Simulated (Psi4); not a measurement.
# A workflow on C2H2Cl2 (SMILES Cl/C=C\Cl)

Wanted: a structure relaxation (CAM-B3LYP/def2-SVP), then the harmonic vibrations, then the energy (MP2/cc-pVTZ), then the vertical excitations (TDA-CAM-B3LYP/def2-SVP) of C2H2Cl2. 

The results are computed with Psi4 1.11.

**What was measured.**

NIST CCCBDB quotes, for the gas: dipole moment 1.9 D.

The results are compared with them further down.

**1. The molecule**

C2H2Cl2: 6 atoms, total charge 0, spin state singlet. SMILES: `Cl/C=C\Cl`. Geometry: relaxed at PBE0-D4/def2-TZVP. The run starts from this shape.

Bond lengths: Cl1–C2 1.705 Å, C2–C3 1.324 Å, C3–Cl4 1.705 Å, C2–H5 1.082 Å, C3–H6 1.082 Å. Angles: Cl1–C2–C3 124.9°, C2–C3–Cl4 124.9°, Cl1–C2–H5 114.8°, C3–C2–H5 120.4°, C2–C3–H6 120.4°, Cl4–C3–H6 114.8°.

**2. A structure relaxation at CAM-B3LYP/def2-SVP (density fitting) (run 1)**

The input, c2h2cl2.inp:

```
memory 1600 mb

molecule {
  0 1
  Cl
  C 1 r2
  C 2 r3 1 a3
  Cl 3 r4 2 a4 1 d4
  H 2 r5 3 a5 4 d5
  H 3 r6 2 a6 5 d6

  r2 = 1.705181
  r3 = 1.324396
  a3 = 124.86424
  r4 = 1.705184
  a4 = 124.86434
  d4 = -3e-05
  r5 = 1.081921
  a5 = 120.37594
  d5 = -179.99737
  r6 = 1.081923
  a6 = 120.37649
  d6 = 0.00493
}

set geom_maxiter 60

e_tot = opt('cam-b3lyp/def2-SVP')
print_variables()
```

Run with:

```bash
$ psi4 -i c2h2cl2.inp -o c2h2cl2.out -n 1
```

c2h2cl2.out:

```text
Psi4 1.11 release

gradient() will perform analytic gradient computation.

   => Loading Basis Set <=

    Name: DEF2-SVP
    Role: ORBITAL
    Keyword: BASIS

         ---------------------------------------------------------
                                   SCF
                              RKS Reference
                        1 Threads,   1525 MiB Core
         ---------------------------------------------------------

  ==> Geometry <==

    Molecular point group: c1
    Full point group: C1

    Geometry (in Angstrom), charge = 0, multiplicity = 1:

       Center              X                  Y                   Z               Mass
    ------------   -----------------  -----------------  -----------------  -----------------
         CL           0.000000200243     1.115071183967    -1.263069154730    34.968852682000
         C            0.000000200243     1.115071183967     0.442111845270    12.000000000000
         C            0.000000200243     0.028392598878     1.199181470552    12.000000000000
         CL          -0.000000532333    -1.571175500811     0.608390163649    34.968852682000
         H            0.000043534114     2.097532706867     0.895236998385     1.007825032230
         H           -0.000036780026     0.113048691622     2.277787386780     1.007825032230

  Running in c1 symmetry.

  Rotational constants: A =      0.39502  B =      0.08392  C =      0.06922 [cm^-1]
  Rotational constants: A =  11842.44726  B =   2515.88997  C =   2075.05186 [MHz]
  Nuclear repulsion =  186.116415881286684

  Charge       = 0
  Multiplicity = 1
  Electrons    = 48
  Nalpha       = 24
  Nbeta        = 24

  ==> Algorithm <==

  SCF Algorithm Type is DF.
  DIIS enabled.
  MOM disabled.
  Fractional occupation disabled.
  Guess Type is SAD.
  Energy threshold   = 1.00e-08
  Density threshold  = 1.00e-08
  Integral threshold = 1.00e-12

  ==> Primary Basis <==

  Basis Set: DEF2-SVP
    Blend: DEF2-SVP
    Number of shells: 34
    Number of basis functions: 74
    Number of Cartesian functions: 78
    Spherical Harmonics?: true
    Max angular momentum: 2

  ==> DFT Potential <==

   => LibXC <=

    Version 7.1.2

   => Composite Functional: CAM-B3LYP <=

    CAM-B3LYP Hyb-GGA Exchange-Correlation Functional

    Deriv               =              1
    GGA                 =           TRUE
    Meta                =          FALSE

    Exchange Hybrid     =           TRUE
    MP2 Hybrid          =          FALSE

   => Exchange Functionals <=

    0.3500         Becke 88 [omega = 0.3300]
    0.4600   Short-range recipe for B88 functional - erf [omega = 0.3300]

   => Exact (HF) Exchange <=

    0.4600            HF,LR [omega = 0.3300]
    0.1900               HF

   => Correlation Functionals <=

    0.1900   Vosko, Wilk & Nusair (VWN5)
    0.8100   Lee, Yang & Parr

   => LibXC Density Thresholds  <==

    XC_HYB_GGA_XC_CAM_B3LYP:  1.00E-14

   => Molecular Quadrature <=

    Radial Scheme          =       TREUTLER
    Pruning Scheme         =           NONE
    Nuclear Scheme         =       TREUTLER

    Blocking Scheme        =         OCTREE
    BS radius alpha        =              1
    Pruning alpha          =              1
    Radial Points          =             75
    Spherical Points       =            302
    Total Points           =         126386
    Total Blocks           =           1019
    Max Points             =            256
    Max Functions          =             72
    Weights Tolerance      =       1.00E-15

   => Loading Basis Set <=

    Name: (DEF2-SVP AUX)
    Role: JKFIT
    Keyword: DF_BASIS_SCF

  ==> Integral Setup <==

  DFHelper Memory: AOs need 0.055 GiB; user supplied 0.899 GiB.
  SCF_SUBTYPE=INCORE selected. In-core MEM_DF algorithm will be used.
  Using in-core AOs.

  ==> MemDFJK: Density-Fitted J/K Matrices <==

    J tasked:                   Yes
    K tasked:                   Yes
    wK tasked:                  Yes
    Omega:                3.300E-01
    Memory [MiB]:               920
    Algorithm:                 Core
    Schwarz Cutoff:           1E-12
    Mask sparsity (%):       2.2644
    Fitting Condition:        1E-10

   => Auxiliary Basis Set <=

  Basis Set: (DEF2-SVP AUX)
    Blend: DEF2-UNIVERSAL-JKFIT
    Number of shells: 138
    Number of basis functions: 442
    Number of Cartesian functions: 528
    Spherical Harmonics?: true
    Max angular momentum: 4

  Cached 100.0% of DFT collocation blocks in 0.219 [GiB].

  Minimum eigenvalue in the overlap matrix is 2.9115065625E-03.
  Reciprocal condition number of the overlap matrix is 6.2256240718E-04.
    Using symmetric orthogonalization.

  ==> Pre-Iterations <==

  SCF Guess: Superposition of Atomic Densities via on-the-fly atomic UHF (no occupation information).

   -------------------------
    Irrep   Nso     Nmo
   -------------------------
     A         74      74
   -------------------------
    Total      74      74
   -------------------------

  ==> Iterations <==

                           Total Energy        Delta E     RMS |[F,P]|

[... 2 lines left out ...]
   @DF-RKS iter   2:  -997.35391380839496   -2.21989e-02   4.44943e-03 DIIS/ADIIS
[... 2 lines left out ...]
   @DF-RKS iter   5:  -997.41277416386845   -4.61512e-05   1.78483e-05 DIIS
[... 2 lines left out ...]
   @DF-RKS iter   8:  -997.41277597050009   -4.83931e-09   1.30386e-07 DIIS
[... 2 lines left out ...]
  Energy and wave function converged.
[... 35 lines left out ...]
    Nuclear Repulsion Energy =            186.1164158812866845
[... 2 lines left out ...]
    DFT Exchange-Correlation Energy =     -51.6582749792490930
[... 2 lines left out ...]
    Total Energy =                       -997.4127759706030929
[... 16 lines left out ...]
 Dipole Z            :         -3.0086868            3.5739283            0.5652415
[... 127 lines left out ...]
	Measures of convergence in internal coordinates in au.
[... 103 lines left out ...]
    Weights Tolerance      =       1.00E-15
[... 60 lines left out ...]
   @DF-RKS iter   1:  -997.41305668619248   -2.12097e-02   1.38591e-04 DIIS/ADIIS
[... 2 lines left out ...]
   @DF-RKS iter   4:  -997.41311925158197   -3.32878e-07   2.05825e-06 DIIS
[... 2 lines left out ...]
   @DF-RKS iter   7:  -997.41311926808908   -1.62458e-10   8.43118e-08 DIIS
[... 2 lines left out ...]
  Energy and wave function converged.
[... 16 lines left out ...]
    Nuclear Repulsion Energy =            184.9679786916917976
[... 2 lines left out ...]
    DFT Exchange-Correlation Energy =     -51.6412621078844722
[... 2 lines left out ...]
    Total Energy =                       -997.4131192681136326
[... 16 lines left out ...]
 Dipole Z            :         -3.0309174            3.6071649            0.5762475
[... 95 lines left out ...]
	Measures of convergence in internal coordinates in au.
[... 92 lines left out ...]
    Weights Tolerance      =       1.00E-15
[... 22 lines left out ...]
   @DF-RKS iter   1:  -997.41312631402388    1.43522e-04   2.17481e-05 DIIS
[... 2 lines left out ...]
   @DF-RKS iter   4:  -997.41312814738069   -3.34387e-08   1.14458e-06 DIIS
[... 2 lines left out ...]
   @DF-RKS iter   7:  -997.41312815276501   -6.46878e-11   2.45844e-08 DIIS
[... 8 lines left out ...]
    Final Occupation by Irrep:
[... 10 lines left out ...]
    One-Electron Energy =               -1742.0073932914319812
[... 2 lines left out ...]
    Empirical Dispersion Energy =           0.0000000000000000
[... 16 lines left out ...]
 Dipole X            :         -0.0000390            0.0000510            0.0000120
[... 45 lines left out ...]
    Weights Tolerance      =       1.00E-15
[... 56 lines left out ...]
	   Step    Total Energy     Delta E     Max Force     RMS Force      Max Disp      RMS Disp
[... 107 lines left out ...]
                           Total Energy        Delta E     RMS |[F,P]|
[... 3 lines left out ...]
   @DF-RKS iter   2:  -997.41312900384150   -4.06482e-08   5.39659e-06 DIIS
[... 2 lines left out ...]
   @DF-RKS iter   5:  -997.41312908790258   -1.64164e-10   9.04770e-08 DIIS
[... 2 lines left out ...]
  Energy and wave function converged.
[... 35 lines left out ...]
    Nuclear Repulsion Energy =            185.0279993346546803
[... 2 lines left out ...]
    DFT Exchange-Correlation Energy =     -51.6412265178887324
[... 2 lines left out ...]
    Total Energy =                       -997.4131290879261087
[... 16 lines left out ...]
 Dipole Z            :         -3.0359965            3.6175146            0.5815181
[... 26 lines left out ...]
  Nuclear repulsion =  185.027999334654680

   => Molecular Quadrature <=

    Radial Scheme          =       TREUTLER
    Pruning Scheme         =           NONE
    Nuclear Scheme         =       TREUTLER

    Blocking Scheme        =         OCTREE
    BS radius alpha        =              1
    Pruning alpha          =              1
    Radial Points          =             75
    Spherical Points       =            302
    Total Points           =         126417
    Total Blocks           =           1017
    Max Points             =            256
    Max Functions          =             72
    Weights Tolerance      =       1.00E-15

  -Total Gradient:
     Atom            X                  Y                   Z
    ------   -----------------  -----------------  -----------------
       1       -0.000000918640    -0.000010471720     0.000008921860
       2        0.000002627748     0.000046184447    -0.000018795896
       3       -0.000000188151    -0.000033868677     0.000036665253
       4       -0.000000057443     0.000012035655    -0.000006674024
       5       -0.000000923333    -0.000026705499     0.000039736948
       6       -0.000000541111     0.000046603813    -0.000010979034

	total time  =          1 seconds =       0.02 minutes

    			-----------------------------------------

    			 OPTKING 3.0: for geometry optimizations

    			        with contributions from

    			-----------------------------------------

	                            ===> Fragment 1 <==

	 Z (Atomic Numbers)          Masses                          Geom
	      17.000000            34.968853         -0.00002069  2.11966101 -2.39093628
	       6.000000            12.000000         -0.00002069  2.11966101  0.85704291
	       6.000000            12.000000         -0.00002069  0.05236472  2.28576982
	      17.000000            34.968853          0.00003987 -2.98588587  1.13755216
	       1.000000             1.007825         -0.00009874  3.98941002  1.72614153
	       1.000000             1.007825         -0.00007419  0.20435459  4.34202678

	 - Coordinate -           - BOHR/RAD -       - ANG/DEG -
	 R(1,2)           =         3.247979           1.718757
	 R(2,3)           =         2.512961           1.329802
	 R(2,5)           =         2.061867           1.091093
[... 11 lines of this table left out ...]
	 D(5,2,3,6)       =        -0.000000          -0.000000

	        --- Internal Coordinate Step in ANG or DEG, aJ/ANG or AJ/DEG ---
	-------------------------------------------------------------------------------
	           Coordinate      Previous         Force          Change          New
	           ----------      --------        ------          ------        ------
	               R(1,2)       1.71876        0.00001        0.00003       1.71879
	               R(2,3)       1.32980        0.00008       -0.00001       1.32979
	               R(2,5)       1.09109        0.00013        0.00002       1.09111
[... 11 lines of this table left out ...]
	           D(5,2,3,6)      -0.00000        0.00000        0.00106       0.00106
	-------------------------------------------------------------------------------

	                                 ==> Convergence Check <==

	Measures of convergence in internal coordinates in au.

	Criteria marked as inactive (o), active & met (*), and active & unmet ( ).

	----------------------------------------------------------------------------------------------
	   Step    Total Energy     Delta E     Max Force     RMS Force      Max Disp      RMS Disp
	----------------------------------------------------------------------------------------------
	  Convergence Criteria     1.00e-06 *    3.00e-04 *             o    1.20e-03 *             o
	----------------------------------------------------------------------------------------------
	     4    -997.41312909   -9.35e-07 *    4.65e-05 *    2.35e-05 o    3.46e-04 *    1.80e-04 o  ~
	----------------------------------------------------------------------------------------------

Next Geometry in Ang
	Fragment 1 (Ang)

	   Cl   0.0000023686   1.1217017906  -1.2651993718
	    C  -0.0000395541   1.1217120977   0.4535875250
	    C  -0.0000202738   0.0277536152   1.2096318827
	   Cl   0.0000229348  -1.5800440786   0.6020010359
	    H  -0.0000433436   2.1113134729   0.9131587201
	    H  -0.0000253888   0.1078078171   2.2977991485

    Final optimized geometry and variables:
    Molecular point group: c1
    Full point group: C1

    Geometry (in Angstrom), charge = 0, multiplicity = 1:

    CL
    C             1          r2
    C             2          r3      1          a3
    CL            3          r4      2          a4      1          d4
    H             2          r5      3          a5      4          d5
    H             3          r6      2          a6      5          d6

    a3        =  124.6486969374
    a4        =  124.6486886917
    a5        =  120.4213080416
    a6        =  120.4213215071
    d4        =    0.0012986453
    d5        =  179.9987833772
    d6        =   -0.0007912228
    r2        =    1.7187565683
    r3        =    1.3298018568
    r4        =    1.7187567020
    r5        =    1.0910928061
    r6        =    1.0910927776

  Variable Map:
  ----------------------------------------------------------------------------
  "CURRENT ENERGY"              =>    -997.413129087926
  "CURRENT REFERENCE ENERGY"    =>    -997.413129087926
  "DD SOLVATION ENERGY"         =>       0.000000000000
  "DFT FUNCTIONAL TOTAL ENERGY" =>    -997.413129087926
  "DFT TOTAL ENERGY"            =>    -997.413129087926
  "DFT VV10 ENERGY"             =>       0.000000000000
  "DFT XC ENERGY"               =>     -51.641226517889
  "GRID ELECTRONS ALPHA"        =>      23.999997193981
  "GRID ELECTRONS BETA"         =>      23.999997193981
  "GRID ELECTRONS TOTAL"        =>      47.999994387963
  "NUCLEAR REPULSION ENERGY"    =>     185.027999334655
  "ONE-ELECTRON ENERGY"         =>   -1741.988710570027
  "OPTIMIZATION ITERATIONS"     =>       4.000000000000
  "PCM POLARIZATION ENERGY"     =>       0.000000000000
  "PE ENERGY"                   =>       0.000000000000
  "SCF ITERATION ENERGY"        =>    -997.413129087926
  "SCF ITERATIONS"              =>       7.000000000000
  "SCF TOTAL ENERGY"            =>    -997.413129087926
  "TWO-ELECTRON ENERGY"         =>     611.188808665335
  "XC GRID RADIAL POINTS"       =>      75.000000000000
  "XC GRID SPHERICAL POINTS"    =>     302.000000000000
  "XC GRID TOTAL POINTS"        =>  126417.000000000000

  Array Variable Map:
  ----------------------------------------------------------------------------
  "CURRENT DIPOLE"              =>      -0.000022890047 ... 0.581518120353 1 by 3
  "CURRENT GRADIENT"            =>      -0.000000918640 ... -0.000010979034 6 by 3
  "DFT TOTAL GRADIENT"          =>      -0.000000918640 ... -0.000010979034 6 by 3
  "SCF DIPOLE"                  =>      -0.000022890047 ... 0.581518120353 1 by 3
  "SCF TOTAL ENERGIES"          =>    -997.413046594619 ... -997.413129087926 1 by 8
  "SCF TOTAL GRADIENT"          =>      -0.000000918640 ... -0.000010979034 6 by 3

    Psi4 run time: 0:00:14.30

[set-up sections that repeat, and orbital energies of the middle runs, are left out above]
```

The script printed:

```text
Optimizer: Optimization complete!
```

Run time: 15 s. Hardware: 1 thread of Intel Xeon 6975P-C (Granite Rapids), shared host; peak memory 0.53 GiB.

Step by step:

| step | energy from the first frame kept (eV) | largest force (eV/Å) |
| --- | --- | --- |
| 0 | 0.0000 | 0.3949 |
| 1 | -0.0093 | 0.1187 |
| 2 | -0.0096 | 0.0230 |
| 3 | -0.0096 | 0.0026 |

After the run. Bond lengths: Cl1–C2 1.719 Å, C2–C3 1.330 Å, C3–Cl4 1.719 Å, C2–H5 1.091 Å, C3–H6 1.091 Å. Angles: Cl1–C2–C3 124.6°, C2–C3–Cl4 124.6°, Cl1–C2–H5 114.9°, C3–C2–H5 120.4°, C2–C3–H6 120.4°, Cl4–C3–H6 114.9°.

**3. The harmonic vibrations at CAM-B3LYP/def2-SVP (density fitting) (run 2)**

The input, calc.in:

```
memory 1.6 GB

molecule geom {
  0 1
  Cl     0.722056    -1.876502    -0.448359
  C      0.647860    -0.212156    -0.025781
  C     -0.476729     0.485708     0.103280
  Cl    -2.055314    -0.153014    -0.129590
  H      1.615616     0.264181     0.138646
  H     -0.443419     1.541911     0.374959
}

set basis def2-SVP
set t 600.0
set rotational_symmetry_number 2

E = freq('cam-b3lyp')
```

Run with:

```bash
$ psi4 calc.in calc.out -n 1
```

calc.out, cut to the lines that bear on the results:

```text
[...]
  Running in c1 symmetry.
[...]
  Nuclear repulsion =  185.028015725015649
[...]
  Multiplicity = 1
[...]
  Nalpha       = 24
  Nbeta        = 24
[...]
    Number of basis functions: 74
[...]
   @DF-RKS iter   1:  -997.33565086912188   -1.39370e-01   5.05728e-03 DIIS/ADIIS
[...]
   @DF-RKS iter  11:  -997.41312852636406    6.82121e-13   3.42661e-09 DIIS
[...]
  @DF-RKS Final Energy:  -997.41312852636406
   => Energetics <=
    Nuclear Repulsion Energy =            185.0288395272374657
    One-Electron Energy =               -1741.9902735127893720
    Two-Electron Energy =                 611.1895800945377459
    DFT Exchange-Correlation Energy =     -51.6412746353500083
    Empirical Dispersion Energy =           0.0000000000000000
    VV10 Nonlocal Energy =                  0.0000000000000000
    Total Energy =                       -997.4131285263640621
[...]
  -Total Gradient:
     Atom            X                  Y                   Z
    ------   -----------------  -----------------  -----------------
       1       -0.000024403158    -0.000007517477    -0.000021149401
       2       -0.000100832890    -0.000085056928    -0.000159256738
       3       -0.000023454366     0.000310368290     0.000213319951
       4        0.000020096133    -0.000004040885     0.000016913968
       5        0.000122024977     0.000131390932     0.000135359974
       6        0.000038189392    -0.000296765113    -0.000171418495
[...]
  ==> Harmonic Vibrational Analysis <==
[...]
  Freq [cm^-1]                 169.0075            425.5336            585.3492
[...]
  IR activ [km/mol]             0.2906              0.0000              5.8853
[...]
  Freq [cm^-1]                 723.4099            745.9010            878.7878
[...]
  IR activ [km/mol]            51.4522             22.1462             77.4499
[...]
  Freq [cm^-1]                 936.5282           1207.7719           1317.4922
[...]
  IR activ [km/mol]             0.0000              0.0763             22.0147
[...]
  Freq [cm^-1]                1708.1848           3227.8613           3247.7478
[...]
  IR activ [km/mol]            33.3270             13.1209              0.5861
[...]
  Total E_0, Enthalpy at 0 [K]                                                         -997.37856112 [Eh]
[...]
  Total H, Enthalpy at  600.00 [K]                                                     -997.36427850 [Eh]
[...]
  Total G, Gibbs energy at  600.00 [K]                                                 -997.44263806 [Eh]
[...]
```

The script printed:

```text
Warning: used thermodynamics relations inappropriate for low-frequency modes: ['169.0075' '425.5336' '585.3492']
```

Run time: 2.1 min. Hardware: 1 thread of Intel Xeon 6975P-C (Granite Rapids), shared host; peak memory 0.53 GiB.

(Continued in part 2 of 2.)
